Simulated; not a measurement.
# CH2Li (doublet): PBE, BLYP, r2SCAN, B97M-V, PBE0, B3LYP, wB97M-V, B2PLYP over vertical spin and charge gaps, def2-QZVPP

How well do these functionals follow the top wave-function level for CH2Li (doublet) over vertical spin and charge gaps?

Computed with an electronic-structure code, Gaussian basis. Level: def2-QZVPP, all electrons in the functionals, frozen cores in the correlation of double hybrids and RPA.

The runs, in order: PBE, BLYP, r2SCAN, B97M-V, PBE0, B3LYP, wB97M-V, B2PLYP, at charge 0, doublet; charge 0, quartet; charge 1, singlet; charge 1, triplet.

2 further runs of the same task are left out: 2 set aside as unsound or not needed.

## (1) The geometry

The geometry is a PBE0/def2-TZVP stationary point (not a proven minimum).

4 atoms, charge 0, spin multiplicity 2.

Atoms are counted from 1 here; the program's logs count them from 0.

Bond lengths: C1–Li2 1.909 Å, C1–H3 1.100 Å, C1–H4 1.100 Å. Angles: Li2–C1–H3 127.2°, Li2–C1–H4 127.2°, H3–C1–H4 105.6°.

No dispersion term is added; B97M-V, wB97M-V hold VV10 nonlocal correlation. B3LYP takes the VWN-RPA correlation.

The geometry shown and the zero of energy belong to the point charge 0, doublet. The yardstick, UCCSD(T), and other wave-function levels (R restricted, U unrestricted, valence and pair active spaces) come from earlier runs.

## (2) PBE, charge 0, doublet

The input, in.yaml:

```yaml
crystal:
  periodic: [false, false, false]
  atoms:
    - {symbol: C, position_ang: [0.000000, 0.000000, 0.568010]}
    - {symbol: Li, position_ang: [0.000000, 0.000000, -1.341005]}
    - {symbol: H, position_ang: [0.000000, 0.876160, 1.233065]}
    - {symbol: H, position_ang: [0.000000, -0.876160, 1.233065]}
basis:
  gaussian: {orbitals: "def2-QZVPP.json"}
magnetization: {spin_polarized: true, initial_magnetization: 1}
hamiltonian: {xc: {name: PBE}}
output: {orbitals: {seedname: orbitals}}
```

Launch:

```sh
$ dft run in.yaml --threads 1 --pin off --events-out ev --progress --plain --max-ram 2393MiB
```

Standard output, shortened:

```text
Functional definition: PBE
  name "PBE"
  cite "Perdew, Burke & Ernzerhof, Phys. Rev. Lett. 77, 3865 (1996) doi:10.1103/PhysRevLett.77.3865"
  parent pbe
[...]
466 factors; their error is unknown
[...]
mean field -1269.93146452 eV, -46.6691205307 hartree, gradient 3.3e-5 eV, S^2 0.753313; 3 other end points of the search recorded, 0 dependent functions left out
reference -1269.93153985 eV, -46.6691232990 hartree; 6, 5 occupied and 146, 147 virtual orbitals, 466 factors
Total energy: -1269.93153985 eV, -46.6691232990 hartree
```

Run time: 7 s. Hardware: 1 thread of Arm Neoverse V1, shared host.

From the report: ⟨S²⟩ of the determinant 0.753 (pure doublet: 0.75).

## (3) PBE, charge 0, quartet

in.yaml, as its differences from that of step 2:

```diff
@@ -9,3 +9,3 @@
   gaussian: {orbitals: "def2-QZVPP.json"}
-magnetization: {spin_polarized: true, initial_magnetization: 1}
+magnetization: {spin_polarized: true, initial_magnetization: 3}
 hamiltonian: {xc: {name: PBE}}
```

Launched as before.

Standard output, shortened:

```text
Functional definition: PBE
  name "PBE"
  cite "Perdew, Burke & Ernzerhof, Phys. Rev. Lett. 77, 3865 (1996) doi:10.1103/PhysRevLett.77.3865"
  parent pbe
[...]
466 factors; their error is unknown
[...]
mean field -1266.34506187 eV, -46.5373226643 hartree, gradient 5.7e-5 eV, S^2 3.754106; 0 other end points of the search recorded, 0 dependent functions left out
reference -1266.34511901 eV, -46.5373247641 hartree; 7, 4 occupied and 145, 148 virtual orbitals, 466 factors
Total energy: -1266.34511901 eV, -46.5373247641 hartree
```

Wall time 3.7 s (1 thread of Arm Neoverse V1, shared host).

From the report: ⟨S²⟩ of the determinant 3.754 (pure quartet: 3.75).

From charge 0, doublet: +82.7 kcal/mol.

## (4) PBE, charge 1, singlet

in.yaml, as its differences from that of step 3:

```diff
@@ -9,3 +9,4 @@
   gaussian: {orbitals: "def2-QZVPP.json"}
-magnetization: {spin_polarized: true, initial_magnetization: 3}
+total_charge: 1
+magnetization: {spin_polarized: true, initial_magnetization: 0}
 hamiltonian: {xc: {name: PBE}}
```

Same command.

Standard output, shortened:

```text
Functional definition: PBE
  name "PBE"
  cite "Perdew, Burke & Ernzerhof, Phys. Rev. Lett. 77, 3865 (1996) doi:10.1103/PhysRevLett.77.3865"
  parent pbe
[...]
466 factors; their error is unknown
[...]
mean field -1262.53368651 eV, -46.3972572033 hartree, gradient 2.0e-5 eV, S^2 0.187413; 4 other end points of the search recorded, 0 dependent functions left out
reference -1262.53372039 eV, -46.3972584483 hartree; 5, 5 occupied and 147, 147 virtual orbitals, 466 factors
Total energy: -1262.53372039 eV, -46.3972584483 hartree
```

Run time: 7 s. Hardware: 1 thread of Arm Neoverse V1, shared host.

From the report: ⟨S²⟩ of the determinant 0.187 (pure singlet: 0.00).

From charge 0, doublet: +170.6 kcal/mol.

## (5) PBE, charge 1, triplet

in.yaml, as its differences from that of step 4:

```diff
@@ -10,3 +10,3 @@
 total_charge: 1
-magnetization: {spin_polarized: true, initial_magnetization: 0}
+magnetization: {spin_polarized: true, initial_magnetization: 2}
 hamiltonian: {xc: {name: PBE}}
```

Launched as before.

Standard output, shortened:

```text
Functional definition: PBE
  name "PBE"
  cite "Perdew, Burke & Ernzerhof, Phys. Rev. Lett. 77, 3865 (1996) doi:10.1103/PhysRevLett.77.3865"
  parent pbe
[...]
466 factors; their error is unknown
[...]
mean field -1261.62520025 eV, -46.3638709490 hartree, gradient 1.7e-5 eV, S^2 2.004273; 0 other end points of the search recorded, 0 dependent functions left out
reference -1261.62524011 eV, -46.3638724137 hartree; 6, 4 occupied and 146, 148 virtual orbitals, 466 factors
Total energy: -1261.62524011 eV, -46.3638724137 hartree
```

Run time: 3.1 s. Hardware: 1 thread of Arm Neoverse V1, shared host.

From the report: ⟨S²⟩ of the determinant 2.004 (pure triplet: 2.00).

From charge 0, doublet: +191.5 kcal/mol.

## (6) BLYP, charge 0, doublet

in.yaml, as its differences from that of step 5:

```diff
@@ -9,5 +9,3 @@
   gaussian: {orbitals: "def2-QZVPP.json"}
-total_charge: 1
-magnetization: {spin_polarized: true, initial_magnetization: 2}
-hamiltonian: {xc: {name: PBE}}
-output: {orbitals: {seedname: orbitals}}
+magnetization: {spin_polarized: true, initial_magnetization: 1}
+hamiltonian: {xc: {name: BLYP}}
```

Launched as before.

Standard output, shortened:

```text
Functional definition: BLYP
  name "BLYP"
  cite "Becke, Phys. Rev. A 38, 3098 (1988) doi:10.1103/PhysRevA.38.3098"
  cite "Lee, Yang & Parr, Phys. Rev. B 37, 785 (1988) doi:10.1103/PhysRevB.37.785"
[...]
466 factors; their error is unknown
[...]
mean field -1271.63606404 eV, -46.7317634075 hartree, gradient 3.5e-5 eV, S^2 0.753037; 3 other end points of the search recorded, 0 dependent functions left out
reference -1271.63641046 eV, -46.7317761382 hartree; 6, 5 occupied and 146, 147 virtual orbitals, 466 factors
Total energy: -1271.63641046 eV, -46.7317761382 hartree
```

Wall time 8.5 s (1 thread of Arm Neoverse V1, shared host).

From the report: ⟨S²⟩ of the determinant 0.753 (pure doublet: 0.75).

## (7) BLYP, charge 0, quartet

in.yaml, as its differences from that of step 6:

```diff
@@ -9,3 +9,3 @@
   gaussian: {orbitals: "def2-QZVPP.json"}
-magnetization: {spin_polarized: true, initial_magnetization: 1}
+magnetization: {spin_polarized: true, initial_magnetization: 3}
 hamiltonian: {xc: {name: BLYP}}
```

The command is unchanged.

Standard output, shortened:

```text
Functional definition: BLYP
  name "BLYP"
  cite "Becke, Phys. Rev. A 38, 3098 (1988) doi:10.1103/PhysRevA.38.3098"
  cite "Lee, Yang & Parr, Phys. Rev. B 37, 785 (1988) doi:10.1103/PhysRevB.37.785"
[...]
466 factors; their error is unknown
[...]
mean field -1267.91633311 eV, -46.5950658173 hartree, gradient 6.6e-5 eV, S^2 3.753154; 0 other end points of the search recorded, 0 dependent functions left out
reference -1267.91663040 eV, -46.5950767423 hartree; 7, 4 occupied and 145, 148 virtual orbitals, 466 factors
Total energy: -1267.91663040 eV, -46.5950767423 hartree
```

Run time: 3.7 s. Hardware: 1 thread of Arm Neoverse V1, shared host.

From the report: ⟨S²⟩ of the determinant 3.753 (pure quartet: 3.75).

From charge 0, doublet: +85.8 kcal/mol.

## (8) BLYP, charge 1, singlet

in.yaml, as its differences from that of step 7:

```diff
@@ -9,3 +9,4 @@
   gaussian: {orbitals: "def2-QZVPP.json"}
-magnetization: {spin_polarized: true, initial_magnetization: 3}
+total_charge: 1
+magnetization: {spin_polarized: true, initial_magnetization: 0}
 hamiltonian: {xc: {name: BLYP}}
```

Same command.

Standard output, shortened:

```text
Functional definition: BLYP
  name "BLYP"
  cite "Becke, Phys. Rev. A 38, 3098 (1988) doi:10.1103/PhysRevA.38.3098"
  cite "Lee, Yang & Parr, Phys. Rev. B 37, 785 (1988) doi:10.1103/PhysRevB.37.785"
[...]
466 factors; their error is unknown
[...]
mean field -1264.43257269 eV, -46.4670399832 hartree, gradient 6.3e-6 eV, S^2 0.053783; 4 other end points of the search recorded, 0 dependent functions left out
reference -1264.43282522 eV, -46.4670492636 hartree; 5, 5 occupied and 147, 147 virtual orbitals, 466 factors
Total energy: -1264.43282522 eV, -46.4670492636 hartree
```

It took 11 s on 1 thread of Arm Neoverse V1, shared host.

From the report: ⟨S²⟩ of the determinant 0.054 (pure singlet: 0.00).

From charge 0, doublet: +166.1 kcal/mol.

## (9) BLYP, charge 1, triplet

in.yaml, as its differences from that of step 8:

```diff
@@ -10,3 +10,3 @@
 total_charge: 1
-magnetization: {spin_polarized: true, initial_magnetization: 0}
+magnetization: {spin_polarized: true, initial_magnetization: 2}
 hamiltonian: {xc: {name: BLYP}}
```

Same command.

Standard output, shortened:

```text
Functional definition: BLYP
  name "BLYP"
  cite "Becke, Phys. Rev. A 38, 3098 (1988) doi:10.1103/PhysRevA.38.3098"
  cite "Lee, Yang & Parr, Phys. Rev. B 37, 785 (1988) doi:10.1103/PhysRevB.37.785"
[...]
466 factors; their error is unknown
[...]
mean field -1263.30770410 eV, -46.4257018248 hartree, gradient 2.3e-5 eV, S^2 2.003282; 0 other end points of the search recorded, 0 dependent functions left out
reference -1263.30796430 eV, -46.4257113870 hartree; 6, 4 occupied and 146, 148 virtual orbitals, 466 factors
Total energy: -1263.30796430 eV, -46.4257113870 hartree
```

Wall time 3.3 s (1 thread of Arm Neoverse V1, shared host).

From the report: ⟨S²⟩ of the determinant 2.003 (pure triplet: 2.00).

From charge 0, doublet: +192.1 kcal/mol.

## (10) r2SCAN, charge 0, doublet

in.yaml, as its differences from that of step 9:

```diff
@@ -9,4 +9,3 @@
   gaussian: {orbitals: "def2-QZVPP.json"}
-total_charge: 1
-magnetization: {spin_polarized: true, initial_magnetization: 2}
-hamiltonian: {xc: {name: BLYP}}
+magnetization: {spin_polarized: true, initial_magnetization: 1}
+hamiltonian: {xc: {name: r2SCAN}}
```

Launched as before.

Standard output, shortened:

```text
Functional definition: r2SCAN
  name "r2SCAN"
  cite "Furness, Kaplan, Ning, Perdew & Sun, J. Phys. Chem. Lett. 11, 8208 (2020) doi:10.1021/acs.jpclett.0c02405"
  cite "Furness, Kaplan, Ning, Perdew & Sun, J. Phys. Chem. Lett. 11, 9248 (2020) doi:10.1021/acs.jpclett.0c03077"
  parent r2scan
[...]
466 factors; their error is unknown
[...]
mean field -1271.39338552 eV, -46.7228451365 hartree, gradient 4.3e-5 eV, S^2 0.756223; 0 other end points of the search recorded, 0 dependent functions left out
reference -1271.39342175 eV, -46.7228464678 hartree; 6, 5 occupied and 146, 147 virtual orbitals, 466 factors
Total energy: -1271.39342175 eV, -46.7228464678 hartree
```

It took 5.5 s on 1 thread of Arm Neoverse V1, shared host.

From the report: ⟨S²⟩ of the determinant 0.756 (pure doublet: 0.75).

## (11) r2SCAN, charge 0, quartet

in.yaml, as its differences from that of step 10:

```diff
@@ -9,3 +9,3 @@
   gaussian: {orbitals: "def2-QZVPP.json"}
-magnetization: {spin_polarized: true, initial_magnetization: 1}
+magnetization: {spin_polarized: true, initial_magnetization: 3}
 hamiltonian: {xc: {name: r2SCAN}}
```

The command is unchanged.

Standard output, shortened:

```text
Functional definition: r2SCAN
  name "r2SCAN"
  cite "Furness, Kaplan, Ning, Perdew & Sun, J. Phys. Chem. Lett. 11, 8208 (2020) doi:10.1021/acs.jpclett.0c02405"
  cite "Furness, Kaplan, Ning, Perdew & Sun, J. Phys. Chem. Lett. 11, 9248 (2020) doi:10.1021/acs.jpclett.0c03077"
  parent r2scan
[...]
466 factors; their error is unknown
[...]
mean field -1267.91192976 eV, -46.5949039971 hartree, gradient 2.4e-5 eV, S^2 3.757155; 0 other end points of the search recorded, 0 dependent functions left out
reference -1267.91197309 eV, -46.5949055896 hartree; 7, 4 occupied and 145, 148 virtual orbitals, 466 factors
Total energy: -1267.91197309 eV, -46.5949055896 hartree
```

Wall time 6.5 s (1 thread of Arm Neoverse V1, shared host).

From the report: ⟨S²⟩ of the determinant 3.757 (pure quartet: 3.75).

From charge 0, doublet: +80.3 kcal/mol.

## (12) r2SCAN, charge 1, singlet

in.yaml, as its differences from that of step 11:

```diff
@@ -9,3 +9,4 @@
   gaussian: {orbitals: "def2-QZVPP.json"}
-magnetization: {spin_polarized: true, initial_magnetization: 3}
+total_charge: 1
+magnetization: {spin_polarized: true, initial_magnetization: 0}
 hamiltonian: {xc: {name: r2SCAN}}
```

Launched as before.

Standard output, shortened:

```text
Functional definition: r2SCAN
  name "r2SCAN"
  cite "Furness, Kaplan, Ning, Perdew & Sun, J. Phys. Chem. Lett. 11, 8208 (2020) doi:10.1021/acs.jpclett.0c02405"
  cite "Furness, Kaplan, Ning, Perdew & Sun, J. Phys. Chem. Lett. 11, 9248 (2020) doi:10.1021/acs.jpclett.0c03077"
  parent r2scan
[...]
466 factors; their error is unknown
[...]
mean field -1264.04457555 eV, -46.4527813513 hartree, gradient 7.3e-5 eV, S^2 0.392520; 2 other end points of the search recorded, 0 dependent functions left out
reference -1264.04458771 eV, -46.4527817982 hartree; 5, 5 occupied and 147, 147 virtual orbitals, 466 factors
Total energy: -1264.04458771 eV, -46.4527817982 hartree
```

It took 16 s on 1 thread of Arm Neoverse V1, shared host; peak memory 0.26 GiB.

From the report: ⟨S²⟩ of the determinant 0.393 (pure singlet: 0.00).

From charge 0, doublet: +169.5 kcal/mol.

## (13) r2SCAN, charge 1, triplet

in.yaml, as its differences from that of step 12:

```diff
@@ -10,3 +10,3 @@
 total_charge: 1
-magnetization: {spin_polarized: true, initial_magnetization: 0}
+magnetization: {spin_polarized: true, initial_magnetization: 2}
 hamiltonian: {xc: {name: r2SCAN}}
```

Same command.

Standard output, shortened:

```text
Functional definition: r2SCAN
  name "r2SCAN"
  cite "Furness, Kaplan, Ning, Perdew & Sun, J. Phys. Chem. Lett. 11, 8208 (2020) doi:10.1021/acs.jpclett.0c02405"
  cite "Furness, Kaplan, Ning, Perdew & Sun, J. Phys. Chem. Lett. 11, 9248 (2020) doi:10.1021/acs.jpclett.0c03077"
  parent r2scan
[...]
466 factors; their error is unknown
[...]
mean field -1263.32121851 eV, -46.4261984705 hartree, gradient 2.0e-5 eV, S^2 2.007288; 0 other end points of the search recorded, 0 dependent functions left out
reference -1263.32123217 eV, -46.4261989724 hartree; 6, 4 occupied and 146, 148 virtual orbitals, 466 factors
Total energy: -1263.32123217 eV, -46.4261989724 hartree
```

It took 5 s on 1 thread of Arm Neoverse V1, shared host.

From the report: ⟨S²⟩ of the determinant 2.007 (pure triplet: 2.00).

From charge 0, doublet: +186.1 kcal/mol.

(Part 1 of 3 ends here.)
